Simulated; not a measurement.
# (HMg-mu-Me)2 (C₂H₈Mg₂): a spread of methods and bases

Aim: run (HMg-mu-Me)2 (C₂H₈Mg₂) under a spread of inputs, and see what each costs and gives.

Program: an electronic-structure code, Gaussian basis. Level of theory: the settings change from run to run. These are calculated values, not measurements.

**1. The geometry**

The geometry comes from an earlier relaxation with PBE0-D4/def2-SVP; it is a stationary point, not always the lowest conformer.

12 atoms, charge 0, spin multiplicity 1.

Atoms are counted from 1 here; the program's logs count them from 0.

Bond lengths: Mg1–H2 1.705 Å, Mg1–C3 2.251 Å, Mg1–C6 2.263 Å, C3–Mg4 2.263 Å, C3–H7 1.108 Å, C3–H8 1.108 Å, C3–H9 1.108 Å, Mg4–H5 1.705 Å, Mg4–C6 2.251 Å, C6–H10 1.108 Å, C6–H11 1.108 Å, C6–H12 1.108 Å. Angles: H2–Mg1–C3 125.3°, H2–Mg1–C6 129.6°, C3–Mg1–C6 105.2°, Mg1–C3–Mg4 74.8°, Mg1–C3–H7 95.4°, Mg1–C3–H8 154.4°, Mg1–C3–H9 88.7°, Mg4–C3–H7 122.2°, Mg4–C3–H8 80.5°, Mg4–C3–H9 130.6°, H7–C3–H8 103.4°, H7–C3–H9 105.3°, H8–C3–H9 102.6°, C3–Mg4–H5 129.6°, C3–Mg4–C6 105.2°, H5–Mg4–C6 125.2°, Mg1–C6–Mg4 74.8°, Mg1–C6–H10 122.2° and more.

**2. wB97X-V/def2-TZVP**

The input, in.yaml:

```yaml
crystal:
  periodic: [false, false, false]
  atoms:
    - {symbol: Mg, position_ang: [-0.099408, 1.251840, 0.551422]}
    - {symbol: H, position_ang: [-0.267795, 2.784184, 1.278766]}
    - {symbol: C, position_ang: [-1.687552, -0.343042, 0.498672]}
    - {symbol: Mg, position_ang: [0.102368, -1.254924, -0.543692]}
    - {symbol: H, position_ang: [0.294565, -2.812467, -1.208959]}
    - {symbol: C, position_ang: [1.682387, 0.348529, -0.512178]}
    - {symbol: H, position_ang: [-1.820095, -0.394841, 1.597301]}
    - {symbol: H, position_ang: [-2.145289, -1.286205, 0.140245]}
    - {symbol: H, position_ang: [-2.410581, 0.422727, 0.153335]}
    - {symbol: H, position_ang: [2.439419, -0.262101, 0.018171]}
    - {symbol: H, position_ang: [2.052341, 1.384848, -0.382955]}
    - {symbol: H, position_ang: [1.859630, 0.161471, -1.590127]}
basis:
  gaussian: {orbitals: def2-TZVP}
hamiltonian: {xc: {name: wB97X-V}}
scf: {omitted_lower_state_checks: [starts]}
```

Started as:

```bash
$ dft run in.yaml --threads 4 --pin off --events-out ev --progress --plain --max-ram 3916MiB
```

Output:

```text
Functional definition: wB97X-V
  name "wB97X-V"
  cite "Mardirossian & Head-Gordon, Phys. Chem. Chem. Phys. 16, 9904 (2014) doi:10.1039/C3CP54374A"
  cite "Becke, J. Chem. Phys. 107, 8554 (1997) doi:10.1063/1.475007"
  cite "Vydrov & Van Voorhis, J. Chem. Phys. 133, 244103 (2010) doi:10.1063/1.3521275"
  parameter omega = 0.3/bohr
  parameter cx = 0.167
  parameter cx1 = 0.603
  parameter cx2 = 1.194
  parameter css0 = 0.556
  parameter css1 = -0.257
  parameter cos0 = 1.219
  parameter cos1 = -1.850
  parameter b = 6.0
  parameter c = 0.01
  exchange = spin_sum(e_x_unif_sr(omega)*poly(b97_u_x, 1 - cx, cx1, cx2)) + cx*exact_x_sr(omega) + exact_x_lr(omega)
  correlation = spin_sum(e_c_pw_same_spin*poly(b97_u_same, css0, css1))
      + integral(e_c_pw_opposite_spin*poly(b97_u_opposite, cos0, cos1)) + vv10(b, c)
these checks for a lower state are left out or cut short: starts
1288 factors; their error is unknown
396 factors; integrals over basis functions are off by at most 1.9e-5 eV
mean field evaluation 1: about -13085.3098 eV, gradient 5.0e1 eV
mean field evaluation 2: about -13088.1607 eV, gradient 3.5e1 eV
mean field evaluation 4: about -13091.1567 eV, gradient 5.1e-1 eV
mean field evaluation 8: about -13091.1823 eV, gradient 2.6e-1 eV
mean field -13091.18242616 eV, -481.0920806393 hartree, gradient 3.7e-5 eV, S^2 0.000000; 0 other end points of the search recorded, 0 dependent functions left out
reference -13091.18242304 eV, -481.0920805247 hartree; 22, 22 occupied and 152, 152 virtual orbitals, 1288 factors
Total energy: -13091.18242304 eV, -481.0920805247 hartree
Checks for a lower state left out: starts
```

It took 10 s on 4 threads of Intel Xeon at 2.50GHz, shared host.

**3. CCSD/aug-cc-pVDZ**

Options: correlated electrons set to all, 1 DIIS vectors, the search for lower states set to full.

in.yaml, as its differences from that of step 2:

```diff
@@ -16,4 +16,5 @@
 basis:
-  gaussian: {orbitals: def2-TZVP}
-hamiltonian: {xc: {name: wB97X-V}}
-scf: {omitted_lower_state_checks: [starts]}
+  gaussian: {orbitals: aug-cc-pVDZ}
+hamiltonian: {xc: {name: HF}}
+correlation: {method: ccsd, electrons: all, diis_vectors: 1}
+scf: {lower_state_search: full}
```

Same command.

Output, cut to the lines that bear on the results:

```text
Functional definition: HF
  name "HF"
  cite "Fock, Z. Phys. 61, 126 (1930) doi:10.1007/BF01340294"
  parent pbe
[...]
1670 factors; integrals over basis functions are off by at most 8.9e-4 eV
[...]
mean field -13049.97826249 eV, -479.5778555534 hartree, gradient 1.2e-6 eV, S^2 0.000000; 0 other end points of the search recorded, 0 dependent functions left out
reference -13049.97826249 eV, -479.5778555534 hartree; 22, 22 occupied and 150, 150 virtual orbitals, 1670 factors
second order -11.91442425 eV of doubles, -0.00000000 eV of singles
cycle   1  -12.96292176 eV  change    -1.0e0 eV  update   8.2e-2
[...]
cycle  11  -13.42437877 eV  change   -2.3e-5 eV  update   2.7e-5
Total energy: -13063.40264126 eV, -480.0711923740 hartree
```

Run time: 47 s. Hardware: 4 threads of Intel Xeon at 2.50GHz, shared host; peak memory 2.2 GiB.

T1 0.007.

**4. PBE-QIDH/def2-SVP**

in.yaml, as its differences from that of step 3:

```diff
@@ -16,5 +16,4 @@
 basis:
-  gaussian: {orbitals: aug-cc-pVDZ}
-hamiltonian: {xc: {name: HF}}
-correlation: {method: ccsd, electrons: all, diis_vectors: 1}
-scf: {lower_state_search: full}
+  gaussian: {orbitals: def2-SVP}
+hamiltonian: {xc: {name: PBE-QIDH}}
+output: {forces: true}
```

Same command.

Output, cut to the lines that bear on the results:

```text
Functional definition: PBE-QIDH
  name "PBE-QIDH"
  cite "Brémond, Sancho-García, Pérez-Jiménez & Adamo, J. Chem. Phys. 141, 031101 (2014) doi:10.1063/1.4890314"
  cite "Perdew, Burke & Ernzerhof, Phys. Rev. Lett. 77, 3865 (1996) doi:10.1103/PhysRevLett.77.3865"
[...]
998 factors; integrals over basis functions are off by at most 1.3e-3 eV
[...]
mean field -13068.49695578 eV, -480.2584049795 hartree, gradient 2.9e-6 eV, S^2 0.000000; 0 other end points of the search recorded, 0 dependent functions left out
4 core orbitals not correlated: weight in the atoms' cores, before any rotation towards them, 1.000 or more for the frozen orbitals, at most 0.000 for the correlated occupied ones
reference -13068.49697685 eV, -480.2584057539 hartree; 18, 18 occupied and 82, 82 virtual orbitals, 998 factors
second order -12.46880260 eV of doubles, -0.00000000 eV of singles
[...]
Atom 2 at    -1.687552    -0.343042     0.498672 Å, force    -0.153024    -0.032948     0.041038 eV/Å
Atom 3 at     0.102368    -1.254924    -0.543692 Å, force    -0.002204    -0.053471    -0.020795 eV/Å
Atom 4 at     0.294565    -2.812467    -1.208959 Å, force     0.000034     0.021150     0.007802 eV/Å
Atom 5 at     1.682387     0.348529    -0.512178 Å, force     0.150027     0.035473    -0.046784 eV/Å
Atom 6 at    -1.820095    -0.394841     1.597301 Å, force     0.016919     0.009779    -0.163385 eV/Å
Atom 7 at    -2.145289    -1.286205     0.140245 Å, force     0.074794     0.145414     0.056968 eV/Å
Atom 8 at    -2.410581     0.422727     0.153335 Å, force     0.108206    -0.112676     0.052024 eV/Å
Atom 9 at     2.439419    -0.262101     0.018171 Å, force    -0.110797     0.089922    -0.081876 eV/Å
Atom 10 at     2.052341     1.384848    -0.382955 Å, force    -0.059197    -0.161549    -0.016502 eV/Å
Atom 11 at     1.859630     0.161471    -1.590127 Å, force    -0.026529     0.026171     0.159657 eV/Å
Dipole moment:    -0.012873     0.013622    -0.033550 e Å
```

It took 7.5 s on 4 threads of Intel Xeon at 2.50GHz, shared host.

Largest force 0.173 eV/Å, dipole 0.18 D.

**5. BHLYP/def2-mTZVP**

Options: multiplicity 3, atoms shaken by 0.08 Å, D4 dispersion, the search for lower states set to off.

The input, in.yaml:

```yaml
crystal:
  periodic: [false, false, false]
  atoms:
    - {symbol: Mg, position_ang: [-0.307955, 1.329722, 0.579353]}
    - {symbol: H, position_ang: [-0.198806, 2.816323, 1.373504]}
    - {symbol: C, position_ang: [-1.573677, -0.186318, 0.489022]}
    - {symbol: Mg, position_ang: [0.164916, -1.137773, -0.388994]}
    - {symbol: H, position_ang: [0.288159, -2.870514, -1.154106]}
    - {symbol: C, position_ang: [1.513523, 0.482045, -0.621200]}
    - {symbol: H, position_ang: [-1.779786, -0.367902, 1.593379]}
    - {symbol: H, position_ang: [-2.218826, -1.350613, 0.003133]}
    - {symbol: H, position_ang: [-2.392994, 0.354801, 0.047685]}
    - {symbol: H, position_ang: [2.540711, -0.166423, -0.056451]}
    - {symbol: H, position_ang: [2.082241, 1.336839, -0.344678]}
    - {symbol: H, position_ang: [1.682180, 0.195141, -1.448851]}
basis:
  gaussian: {orbitals: def2-mTZVP}
magnetization: {spin_polarized: true, initial_magnetization: 2}
hamiltonian: {xc: {name: BHLYP}, dispersion: d4}
scf: {lower_state_search: off}
output: {forces: true}
```

The command is unchanged.

Output, cut to the lines that bear on the results:

```text
Functional definition: BHLYP
  name "BHLYP"
  cite "Becke, J. Chem. Phys. 98, 1372 (1993) doi:10.1063/1.464304"
  cite "Becke, Phys. Rev. A 38, 3098 (1988) doi:10.1103/PhysRevA.38.3098"
  cite "Lee, Yang & Parr, Phys. Rev. B 37, 785 (1988) doi:10.1103/PhysRevB.37.785"
[...]
934 factors; integrals over basis functions are off by at most 1.2e-3 eV
[...]
mean field -13082.49326723 eV, -480.7727599384 hartree, gradient 3.1e-6 eV, S^2 2.001569; 0 other end points of the search recorded, 0 dependent functions left out
[...]
reference -13082.49349094 eV, -480.7727681595 hartree; 23, 21 occupied and 67, 69 virtual orbitals, 934 factors
Total energy: -13082.77832733 eV, -480.7832357038 hartree
Atom 0 at    -0.307955     1.329722     0.579353 Å, force     1.892520     1.305277    -0.204399 eV/Å
Atom 1 at    -0.198806     2.816323     1.373504 Å, force    -0.125242     0.116781     0.056803 eV/Å
[...]
Atom 4 at     0.288159    -2.870514    -1.154106 Å, force     0.020299    -2.290363    -1.260787 eV/Å
Atom 5 at     1.513523     0.482045    -0.621200 Å, force     1.243147     1.120047    13.129323 eV/Å
Atom 6 at    -1.779786    -0.367902     1.593379 Å, force    -0.020561     0.352160    -1.344814 eV/Å
Atom 7 at    -2.218826    -1.350613     0.003133 Å, force     2.392052     3.044625     1.483604 eV/Å
Atom 8 at    -2.392994     0.354801     0.047685 Å, force    -0.530300     0.999896     0.214062 eV/Å
Atom 9 at     2.540711    -0.166423    -0.056451 Å, force    -3.253552     0.865670    -1.126555 eV/Å
Atom 10 at     2.082241     1.336839    -0.344678 Å, force    -0.186062     1.636962    -0.658429 eV/Å
Atom 11 at     1.682180     0.195141    -1.448851 Å, force     2.331011    -2.760267   -11.596429 eV/Å
Dipole moment:    -0.235676    -0.693582    -0.486686 e Å
Checks for a lower state left out: stability, starts, cluster_reference, orbital_swaps, neighbouring_geometries, increment
```

It took 4.1 s on 4 threads of Intel Xeon at 2.50GHz, shared host.

Largest force 13.236 eV/Å, dipole 4.22 D, ⟨S²⟩ 2.002.

**6. The runs in one table**

```csv
level,charge,multiplicity,geometry,functions,energy (eV),time
wB97X-V/def2-TZVP,0,1,relaxed,174,-13091.182,10 s
CCSD/aug-cc-pVDZ,0,1,relaxed,172,-13063.403,47 s
PBE-QIDH/def2-SVP,0,1,relaxed,104,-13072.653,7.5 s
BHLYP/def2-mTZVP,0,3,shaken,90,-13082.778,4.1 s
```

**7. Results**

| quantity | value |
| --- | --- |
| runs | 4 |
| quickest | BHLYP/def2-mTZVP, 4.1 s |
| slowest | CCSD/aug-cc-pVDZ, 47 s |
| spread of total energies, same state and geometry | 27.8 eV |

In words: Run time spans a factor of 11, from BHLYP/def2-mTZVP to CCSD/aug-cc-pVDZ. The jobs differ in tasks and options as well as level. Total energies at one charge and spin differ by 28 eV between levels, so only differences within one level mean anything. At the PBE0-D4/def2-SVP geometry and in the same state, runs without warnings or point charges leave forces up to 0.17 eV/Å (PBE-QIDH/def2-SVP).
